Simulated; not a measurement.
In the unnamed program at the LDA level (PAW), P in the black phosphorus structure (Cmce) relaxes to a = 3.311 Å, b = 10.172 Å, c = 4.120 Å. P has 3 nearest neighbours from 2.22 Å (trigonal pyramidal).

Electronic character: metallic (no gap).

An equation-of-state fit gives a bulk modulus of 26.9 GPa.

Measured, for comparison: gap (eV) 0.35 [temperature not stated; as given in arXiv:1807.05623] against 0.00; V (Å³/atom) 18.97 [temperature not stated; as given in S. Appalakondaiah, G. Vaitheeswaran, S. Lebègue et al., Physical Review B (2012), arXiv:1211.3512] against 17.35; B₀ (GPa) 29.8 [room temperature; as given in Hermann Muhammad, Mohamed Mezouar, Gaston Garbarino et al., Nanoscale (2024), arXiv:2307.07533] against 26.9. The calculation is for a static lattice.

The cell was relaxed with LDA under the symmetry of its start. A crystal of weakly bound layers computed without a dispersion correction: the cell and the soft elastic constants depend strongly on that.

Potentials: the later of the program's two PAW sets.
